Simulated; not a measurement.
**How hard is it to compress?**

A short materials screen. Bulk modulus and its pressure derivative give the pressure that a small compression needs; a soft, simple solid makes a sensitive pressure gauge, a stiff one a good anvil or seat.

The yardstick is bcc W. Hydrostatic compression by 5 % of the volume (V₀/V = 1.0526), no change of phase.

Methods, by column (unnamed code with an older set of its potentials): B₀, B₀′: LDA, Birch–Murnaghan fit of energy against volume; volume per atom: LDA, relaxed cell.

Definitions used: linear estimate = B₀ × compression; P = (B₀/B₀′)[(V₀/V)^B₀′ − 1]; modulus under load = B₀ + B₀′P; relative pressure = P/P_ref.

| crystal | B₀ (GPa) | B₀′ | V (Å³/atom) | measured B₀ (GPa) | linear estimate (GPa) | Murnaghan pressure (GPa) | modulus there (GPa) | pressure (relative) |
|---|---|---|---|---|---|---|---|---|
| fcc Ca | 19.1 | 3.1 | 37.98 | – | 0.96 | 1.061 | 22.4 | 0.056 |
| bcc V | 210 | 3.8 | 12.52 | 161 | 11 | 11.89 | 255 | 0.62 |
| fcc Al | 83.0 | 4.5 | 15.80 | 80.8 | 4.2 | 4.786 | 105 | 0.25 |
| fcc Pb | 52.6 | 5.1 | 29.08 | 47 | 2.6 | 3.082 | 68.3 | 0.162 |
| fcc Rh | 317 | 5.1 | 13.23 | 271 | 16 | 18.57 | 412 | 0.97 |
| bcc Na | 9.14 | 3.7 | 33.29 | 7.90 | 0.46 | 0.5159 | 11.0 | 0.027 |
| bcc W, reference | 335 | 4.0 | 15.42 | – | 17 | 19.06 | 411 | 1.00 |
| hcp Zr | 101 | 2.9 | 21.79 | – | 5.1 | 5.582 | 117 | 0.29 |

Runs started from generated or typed cells of the structure named: fcc Ca; bcc V; fcc Al; fcc Pb; fcc Rh; bcc Na; bcc W; hcp Zr. Over 15 meV/atom above the lowest phase of their formula at hand: hcp Zr (15 meV/atom, LDA). Run without spin polarisation: bcc V. Spin–orbit coupling is left out unless named.

Worked for hcp Zr:

- linear estimate: 101 × 5/100 = 5.1 GPa
- P = (101/2.9) × (1.0526^2.9 − 1) = 5.582 GPa
- modulus there: 101 + 2.9 × 5.582 = 117 GPa
- relative pressure: 5.582/19.06 = 0.29

Ranking by relative pressure, highest first: bcc W (1.00 ± 0.10) ≈ fcc Rh (0.97 ± 0.098), bcc V (0.62 ± 0.063), hcp Zr (0.29 ± 0.029), fcc Al (0.25 ± 0.025), fcc Pb (0.162 ± 0.016), fcc Ca (0.056 ± 0.0056), bcc Na (0.027 ± 0.0027). The ± follows from allowances picked for this note (B₀ 10 %, B₀′ 0.4), carried to first order and added in quadrature, each row's own inputs moving alone; ≈ joins neighbours closer than their two ± added in quadrature. At the edge of that rule, so that a last digit could turn the call: hcp Zr and fcc Al.

B₀ falls with volume per atom in these rows (rank correlation −0.86 over 8 rows). The usual reason: a modulus is an energy per volume, so compact lattices are stiff.

B₀, computed minus measured: bcc V +30 %, fcc Al +3 %, fcc Pb +12 %, fcc Rh +17 %, bcc Na +16 %. The miss passes 2.5 times the allowance (10 % at least for gaps, and where none is set) for bcc V; the cause may lie in the method, in the phase or state computed, or in the measured entry.

B₀′ is the least certain number of such a fit, often by half a unit. Where several phases of a formula are at hand, those over 0.1 eV/atom above the lowest were not drawn (by r²SCAN where it compared them, else by the largest value; a layered or molecular lowest phase counts only with a dispersion term); other phases could lie lower still. Rows were sampled with a lean to familiar crystals, related or not, whatever their agreement with measurement; tables with many equal figures were not kept. Limits of the draw: no layered crystals, B₀′ of 2 to 8; no unfamiliar magnets, and cubic perovskites only if shown or known to be stable. As a rule kept out of such tables: 4f compounds, open-shell compounds run without a Hubbard term, cells found unstable in the tests at hand, cells close to a higher symmetry, and runs set to a pressure or over 12 % in volume from the crystal's fullest run. A dash marks a value that is not given here.

A measured value of the kinds listed is shown where the reference table holds a checked lead value of that kind for the structure, not marked there as doubtful, approximate or recalled, whatever its agreement with ours; values from the Materials Project, the COD, web pages and sources after 2024 are not used, and direct gaps only where our runs find the gap direct. Sources of the measured entries: bcc V B₀ (static lattice; corrected for temperature and zero-point phonon effects), fcc Al B₀ (static lattice; corrected for temperature and zero-point phonon effects), fcc Pb B₀ (static lattice; corrected for temperature and zero-point phonon effects), fcc Rh B₀ (static lattice; corrected for temperature and zero-point phonon effects), as given in Levämäki et al. 2014, arXiv:1402.3671. bcc Na B₀ (static lattice; 0 K value with the zero-point phonon effect removed), as given in Mejia-Rodriguez et al. 2018, arXiv:1807.09216.
